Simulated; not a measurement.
# AlPH (doublet): correlated methods under varied settings at distance Al1–P2 = 1.733 Å

Aim: run AlPH (doublet) at one geometry under a spread of methods and options, and see what each costs and gives.

Computed with an electronic-structure code, Gaussian basis. Level: the settings change from run to run.

24 further runs of the same task are left out: 22 that didn't finish, 2 set aside as unsound or not needed.

## Step 1: What is computed

The geometry derives from a PBE0/def2-TZVP stationary point (not a proven minimum). One bond is set to the value named and the two fragments are kept rigid.

3 atoms, charge 0, spin multiplicity 2.

Atoms are counted from 1 here; the program's logs count them from 0.

Bond lengths: Al1–P2 1.733 Å, Al1–H3 1.581 Å. Angles: P2–Al1–H3 180.0°.

## Step 2: CCSD on ROHF/6-31G

File in.yaml:

```yaml
crystal:
  periodic: [false, false, false]
  atoms:
    - {symbol: Al, position_ang: [0.000000, 0.000000, 0.050533]}
    - {symbol: P, position_ang: [0.000000, 0.000000, -1.682467]}
    - {symbol: H, position_ang: [0.000000, 0.000000, 1.631933]}
basis:
  gaussian: {orbitals: 6-31G}
magnetization: {spin_polarized: false, initial_magnetization: 1}
correlation: {method: ccsd, electrons: all, diis_vectors: 2}
output: {forces: true}
```

Run with:

```sh
dft run in.yaml --threads 1 --pin off --events-out ev --progress --plain --max-ram 2393MiB
```

The log of the run:

```text
Functional definition: HF
  name "HF"
  cite "Fock, Z. Phys. 61, 126 (1930) doi:10.1007/BF01340294"
  parent pbe
  exchange = exact_x
  correlation = 0
312 factors; integrals over basis functions are off by at most 1.1e-4 eV
mean field evaluation 1: about -15862.9494 eV, gradient 1.1e1 eV
mean field evaluation 2: about -15862.9564 eV, gradient 1.1e1 eV
mean field evaluation 4: about -15863.6563 eV, gradient 1.4e0 eV
mean field evaluation 8: about -15863.6784 eV, gradient 5.0e-4 eV
mean field evaluation 16: about -15863.6452 eV, gradient 1.4e0 eV
mean field evaluation 32: about -15863.2099 eV, gradient 5.8e-5 eV
mean field evaluation 64: about -15863.6855 eV, gradient 1.1e-1 eV
mean field evaluation 96: about -15863.2116 eV, gradient 1.7e-1 eV
mean field evaluation 128: about -15863.2099 eV, gradient 1.0e-6 eV
mean field -15863.67842091 eV, -582.9794291810 hartree, gradient 8.4e-7 eV, S^2 0.750000; 9 other end points of the search recorded, 0 dependent functions left out
mean field evaluation 160: about -15863.3240 eV, gradient 5.5e-4 eV
determinant -15863.67842091 eV, -582.9794291810 hartree, with singles and doubles -15866.25825511 eV, -583.0742363392 hartree
determinant -15863.20992883 eV, -582.9622124147 hartree, with singles and doubles -15866.05357752 eV, -583.0667145764 hartree
determinant -15863.67842091 eV, -582.9794291810 hartree, with singles and doubles -15866.25878473 eV, -583.0742558024 hartree
determinant -15863.20992883 eV, -582.9622124147 hartree, with singles and doubles -15866.05523221 eV, -583.0667753850 hartree
reference -15863.67842091 eV, -582.9794291810 hartree; 15, 14 occupied and 13, 14 virtual orbitals, 312 factors
second order -2.08995300 eV of doubles, -0.00925979 eV of singles
cycle   1  -2.58036316 eV  change    6.6e-7 eV  update   8.7e-7
cycle   2  -2.58036211 eV  change    1.0e-6 eV  update   5.3e-7
cycle   3  -2.58036180 eV  change    3.1e-7 eV  update   2.3e-7
the calculation of the forces begins
Total energy: -15866.25878271 eV, -583.0742557282 hartree
Atom 0 at     0.000000     0.000000     0.050533 Å, force    -0.000000     0.000000    19.971797 eV/Å
Atom 1 at     0.000000     0.000000    -1.682467 Å, force    -0.000000     0.000000   -20.361497 eV/Å
Atom 2 at     0.000000     0.000000     1.631933 Å, force    -0.000000    -0.000000     0.389700 eV/Å
Dipole moment:     0.000000    -0.000000     0.487633 e Å
```

It took 3.3 s on 1 thread of Arm Neoverse V1, shared host.

From the report: correlation -2.5804 eV; T1 0.012; largest double amplitude 0.08.

## Step 3: CASCI(5,3)/STO-3G

Changes to in.yaml since step 2:

```diff
@@ -7,5 +7,6 @@
 basis:
-  gaussian: {orbitals: 6-31G}
+  gaussian: {orbitals: STO-3G}
 magnetization: {spin_polarized: false, initial_magnetization: 1}
-correlation: {method: ccsd, electrons: all, diis_vectors: 2}
+correlation: {active_space: {window: {electrons: 5, orbitals: 3}, fixed_orbitals: true}}
+scf: {lower_state_search: light}
 output: {forces: true}
```

Launched as before.

The log of the run:

```text
Functional definition: HF
  name "HF"
  cite "Fock, Z. Phys. 61, 126 (1930) doi:10.1007/BF01340294"
  parent pbe
  exchange = exact_x
  correlation = 0
197 factors; integrals over basis functions are off by at most 4.2e-5 eV
mean field evaluation 1: about -15680.9573 eV, gradient 1.6e1 eV
mean field evaluation 2: about -15680.9589 eV, gradient 1.6e1 eV
mean field evaluation 4: about -15682.1997 eV, gradient 1.5e0 eV
mean field evaluation 8: about -15682.2222 eV, gradient 7.4e-3 eV
mean field evaluation 16: about -15682.2222 eV, gradient 2.9e-6 eV
mean field evaluation 32: about -15680.8812 eV, gradient 8.4e-1 eV
mean field -15682.22216277 eV, -576.3110346900 hartree, gradient 7.1e-6 eV, S^2 0.750000; 6 other end points of the search recorded, 0 dependent functions left out
reference -15682.22216277 eV, -576.3110346900 hartree; 15, 14 occupied and 4, 5 virtual orbitals, 197 factors
state -15682.22216277 eV, -576.3110346900 hartree
the calculation of the forces begins
Total energy: -15682.22216277 eV, -576.3110346900 hartree
Atom 0 at     0.000000     0.000000     0.050533 Å, force    -0.000000     0.000000    16.758826 eV/Å
Atom 1 at     0.000000     0.000000    -1.682467 Å, force     0.000000    -0.000000   -14.584109 eV/Å
Atom 2 at     0.000000     0.000000     1.631933 Å, force    -0.000000    -0.000000    -2.174717 eV/Å
Dipole moment:     0.000000    -0.000000     0.403687 e Å
```

Wall time 0.21 s (1 thread of Arm Neoverse V1, shared host).

From the report: 1 determinant; active occupations 2.00, 2.00, 1.00. With so small a space the active step adds no correlation: the energy is the mean field's.

## Step 4: CASSCF(3,2)/6-31G

File in.yaml:

```yaml
crystal:
  periodic: [false, false, false]
  atoms:
    - {symbol: Al, position_ang: [0.000000, 0.000000, 0.050533]}
    - {symbol: P, position_ang: [0.000000, 0.000000, -1.682467]}
    - {symbol: H, position_ang: [0.000000, 0.000000, 1.631933]}
basis:
  gaussian: {orbitals: 6-31G}
magnetization: {spin_polarized: false, initial_magnetization: 1}
hamiltonian: {pseudopotentials: {relativity: scalar}}
correlation: {active_space: {window: {electrons: 3, orbitals: 2}}}
scf: {lower_state_search: off}
```

Same command.

The log of the run:

```text
Functional definition: HF
  name "HF"
  cite "Fock, Z. Phys. 61, 126 (1930) doi:10.1007/BF01340294"
  parent pbe
  exchange = exact_x
  correlation = 0
these checks for a lower state are left out or cut short: stability, starts, cluster_reference, orbital_swaps, neighbouring_geometries, increment
315 factors; integrals over basis functions are off by at most 1.1e-4 eV
mean field evaluation 1: about -15893.6989 eV, gradient 1.1e1 eV
mean field evaluation 2: about -15893.7059 eV, gradient 1.1e1 eV
mean field evaluation 4: about -15894.4028 eV, gradient 1.4e0 eV
mean field evaluation 8: about -15894.4249 eV, gradient 5.0e-4 eV
mean field -15894.42489959 eV, -584.1093414319 hartree, gradient 8.4e-7 eV, S^2 0.750000; 0 other end points of the search recorded, 0 dependent functions left out
reference -15894.42489959 eV, -584.1093414319 hartree; 15, 14 occupied and 13, 14 virtual orbitals, 315 factors
state -15894.42489959 eV, -584.1093414319 hartree
Total energy: -15894.42489959 eV, -584.1093414319 hartree
Relativity: scalar
Checks for a lower state left out: stability, starts, cluster_reference, orbital_swaps, neighbouring_geometries, increment
```

Run time: 0.21 s. Hardware: 1 thread of Arm Neoverse V1, shared host.

From the report: 2 determinants; active occupations 2.00, 1.00. With so small a space the active step adds no correlation: the energy is the mean field's.

## Step 5: CCSD on ROHF/cc-pVDZ

File in.yaml:

```yaml
crystal:
  periodic: [false, false, false]
  atoms:
    - {symbol: Al, position_ang: [0.000000, 0.000000, 0.050533]}
    - {symbol: P, position_ang: [0.000000, 0.000000, -1.682467]}
    - {symbol: H, position_ang: [0.000000, 0.000000, 1.631933]}
basis:
  gaussian: {orbitals: cc-pVDZ}
magnetization: {spin_polarized: false, initial_magnetization: 1}
correlation: {method: ccsd, electrons: all, diis_vectors: 1}
```

Launched as before.

The log of the run:

```text
Functional definition: HF
  name "HF"
  cite "Fock, Z. Phys. 61, 126 (1930) doi:10.1007/BF01340294"
  parent pbe
  exchange = exact_x
  correlation = 0
416 factors; integrals over basis functions are off by at most 9.9e-4 eV
mean field evaluation 1: about -15865.5855 eV, gradient 1.1e1 eV
mean field evaluation 2: about -15865.5911 eV, gradient 1.1e1 eV
mean field evaluation 4: about -15866.2502 eV, gradient 1.4e0 eV
mean field evaluation 8: about -15866.2696 eV, gradient 2.7e-4 eV
mean field evaluation 16: about -15866.2621 eV, gradient 1.1e-1 eV
mean field evaluation 32: about -15865.4868 eV, gradient 1.8e-6 eV
mean field evaluation 64: about -15865.4868 eV, gradient 1.3e-6 eV
mean field evaluation 96: about -15866.2696 eV, gradient 1.1e-3 eV
mean field -15866.26959943 eV, -583.0746532352 hartree, gradient 9.2e-7 eV, S^2 0.750000; 9 other end points of the search recorded, 0 dependent functions left out
mean field evaluation 128: about -15866.3497 eV, gradient 2.0e-3 eV
determinant -15866.26959943 eV, -583.0746532352 hartree, with singles and doubles -15871.31316506 eV, -583.2600008533 hartree
determinant -15865.48678065 eV, -583.0458851756 hartree, with singles and doubles -15870.65982825 eV, -583.2359911686 hartree
reference -15866.26959943 eV, -583.0746532352 hartree; 15, 14 occupied and 26, 27 virtual orbitals, 416 factors
second order -4.25693432 eV of doubles, -0.05114065 eV of singles
cycle   1  -5.04353051 eV  change    3.5e-5 eV  update   4.0e-4
cycle   2  -5.04355687 eV  change   -2.6e-5 eV  update   2.6e-4
cycle   3  -5.04354848 eV  change    8.4e-6 eV  update   1.1e-4
cycle   4  -5.04355966 eV  change   -1.1e-5 eV  update   4.5e-5
cycle   5  -5.04357755 eV  change   -1.8e-5 eV  update   2.6e-5
Total energy: -15871.31317698 eV, -583.2600012916 hartree
```

Wall time 3.4 s (1 thread of Arm Neoverse V1, shared host).

From the report: correlation -5.0436 eV; T1 0.011; largest double amplitude 0.06.

## Step 6: CISD/6-31G

Changes to in.yaml since step 5:

```diff
@@ -7,4 +7,6 @@
 basis:
-  gaussian: {orbitals: cc-pVDZ}
+  gaussian: {orbitals: 6-31G}
 magnetization: {spin_polarized: false, initial_magnetization: 1}
-correlation: {method: ccsd, electrons: all, diis_vectors: 1}
+hamiltonian: {pseudopotentials: {relativity: none}}
+correlation: {active_space: {ras: {orbitals: [4, 1, 13], electrons: 9, max_holes: 2, max_particles: 2}, fixed_orbitals: true}}
+accuracy: high
```

The command is unchanged.

The log of the run:

```text
Functional definition: HF
  name "HF"
  cite "Fock, Z. Phys. 61, 126 (1930) doi:10.1007/BF01340294"
  parent pbe
  exchange = exact_x
  correlation = 0
572 factors; integrals over basis functions are off by at most 3.0e-9 eV
mean field evaluation 1: about -15862.9480 eV, gradient 1.1e1 eV
mean field evaluation 2: about -15862.9563 eV, gradient 1.1e1 eV
mean field evaluation 4: about -15863.6565 eV, gradient 1.4e0 eV
mean field evaluation 8: about -15863.6786 eV, gradient 5.0e-4 eV
mean field evaluation 16: about -15863.5982 eV, gradient 2.7e0 eV
mean field evaluation 32: about -15863.2101 eV, gradient 3.0e-8 eV
mean field evaluation 64: about -15863.6856 eV, gradient 1.1e-1 eV
mean field -15863.67854985 eV, -582.9794339196 hartree, gradient 1.1e-8 eV, S^2 0.750000; 9 other end points of the search recorded, 0 dependent functions left out
reference -15863.67854985 eV, -582.9794339196 hartree; 15, 14 occupied and 13, 14 virtual orbitals, 572 factors
state -15865.97534169 eV, -583.0638394626 hartree
Total energy: -15865.97534169 eV, -583.0638394626 hartree
```

It took 1.1 s on 1 thread of Arm Neoverse V1, shared host.

From the report: 2,264 determinants.

## Step 7: BCCD on ROHF/6-31G*

File in.yaml:

```yaml
crystal:
  periodic: [false, false, false]
  atoms:
    - {symbol: Al, position_ang: [0.000000, 0.000000, 0.050533]}
    - {symbol: P, position_ang: [0.000000, 0.000000, -1.682467]}
    - {symbol: H, position_ang: [0.000000, 0.000000, 1.631933]}
basis:
  gaussian: {orbitals: "6-31G*"}
magnetization: {spin_polarized: false, initial_magnetization: 1}
correlation: {method: bccd, electrons: all}
accuracy: high
output: {forces: true}
```

The command is unchanged.

The log of the run:

```text
Functional definition: HF
  name "HF"
  cite "Fock, Z. Phys. 61, 126 (1930) doi:10.1007/BF01340294"
  parent pbe
  exchange = exact_x
  correlation = 0
681 factors; integrals over basis functions are off by at most 4.1e-9 eV
mean field evaluation 1: about -15864.6913 eV, gradient 1.1e1 eV
mean field evaluation 2: about -15864.7246 eV, gradient 1.1e1 eV
mean field evaluation 4: about -15865.3968 eV, gradient 1.4e0 eV
mean field evaluation 8: about -15865.4158 eV, gradient 2.1e-4 eV
mean field evaluation 16: about -15865.3516 eV, gradient 1.4e0 eV
mean field evaluation 32: about -15864.3186 eV, gradient 6.9e0 eV
mean field evaluation 64: about -15865.3267 eV, gradient 1.8e0 eV
mean field evaluation 96: about -15865.4158 eV, gradient 8.4e-3 eV
mean field evaluation 128: about -15865.4158 eV, gradient 2.3e-4 eV
mean field -15865.41575082 eV, -583.0432748777 hartree, gradient 6.5e-8 eV, S^2 0.750000; 9 other end points of the search recorded, 0 dependent functions left out
mean field evaluation 160: about -15865.4644 eV, gradient 1.0e0 eV
mean field evaluation 192: about -15865.4825 eV, gradient 1.6e-1 eV
determinant -15865.41575082 eV, -583.0432748777 hartree, with singles and doubles -15870.33377618 eV, -583.2240089760 hartree
determinant -15864.72504037 eV, -583.0178917369 hartree, with singles and doubles -15869.77184855 eV, -583.2033585166 hartree
reference -15865.41575082 eV, -583.0432748777 hartree; 15, 14 occupied and 25, 26 virtual orbitals, 681 factors
second order -4.18136448 eV of doubles, -0.04389927 eV of singles
cycle   1  -4.91302780 eV  change    5.0e-3 eV  update   7.0e-3
cycle   2  -4.91232530 eV  change    7.0e-4 eV  update   1.4e-3
cycle   3  -4.91200955 eV  change    3.2e-4 eV  update   8.5e-4
cycle   4  -4.91170784 eV  change    3.0e-4 eV  update   3.1e-4
cycle   5  -4.91174962 eV  change   -4.2e-5 eV  update   1.6e-4
cycle   6  -4.91176197 eV  change   -1.2e-5 eV  update   6.7e-5
cycle   7  -4.91176880 eV  change   -6.8e-6 eV  update   2.3e-5
cycle   8  -4.91176974 eV  change   -9.3e-7 eV  update   7.5e-6
cycle   9  -4.91176946 eV  change    2.7e-7 eV  update   2.8e-6
cycle  10  -4.91176890 eV  change    5.6e-7 eV  update   1.3e-6
cycle  11  -4.91176880 eV  change    1.0e-7 eV  update   5.3e-7
cycle  12  -4.91176868 eV  change    1.2e-7 eV  update   2.1e-7
cycle  13  -4.91176868 eV  change  -8.5e-10 eV  update   8.1e-8
cycle  14  -4.91176869 eV  change   -9.6e-9 eV  update   3.8e-8
cycle  15  -4.91176868 eV  change    1.1e-8 eV  update   2.3e-8
cycle  16  -4.91176849 eV  change    1.9e-7 eV  update   7.0e-8
cycle  17  -4.91176846 eV  change    2.7e-8 eV  update   2.3e-8
cycle  18  -4.91176845 eV  change    8.0e-9 eV  update   6.6e-9
cycle  19  -4.91176845 eV  change  -5.3e-10 eV  update   2.6e-9
the calculation of the forces begins
Total energy: -15870.32751928 eV, -583.2237790391 hartree
Atom 0 at     0.000000     0.000000     0.050533 Å, force     0.000000     0.000000    17.454868 eV/Å
Atom 1 at     0.000000     0.000000    -1.682467 Å, force    -0.000000    -0.000000   -17.618370 eV/Å
Atom 2 at     0.000000     0.000000     1.631933 Å, force     0.000000    -0.000000     0.163502 eV/Å
Dipole moment:     0.000000     0.000000     0.447692 e Å
```

It took 25 s on 1 thread of Arm Neoverse V1, shared host; peak memory 0.34 GiB.

From the report: correlation -4.9118 eV; largest double amplitude 0.06.

## Step 8: All runs side by side

```
                             level         correlated  functions  energy (eV)    time
                CCSD on ROHF/6-31G                all         28  -15866.2588   3.3 s
                 CASCI(5,3)/STO-3G                            19  -15682.2222  0.21 s
CASSCF(3,2)/6-31G (relativity set)                            28  -15894.4249  0.21 s
              CCSD on ROHF/cc-pVDZ                all         41  -15871.3132   3.4 s
                        CISD/6-31G  outside noble gas         28  -15865.9753   1.1 s
               BCCD on ROHF/6-31G*                all         40  -15870.3275    25 s
```

## Step 9: Outcome

```
quantity                      value
    runs                          6
quickest  CASCI(5,3)/STO-3G, 0.21 s
 slowest  BCCD on ROHF/6-31G*, 25 s
```

In words: Total energies in different bases, with other cores or another treatment of relativity can't be set against each other. BCCD on ROHF/6-31G* took 119 times as long as CASCI(5,3)/STO-3G; the jobs differ in more than the method.
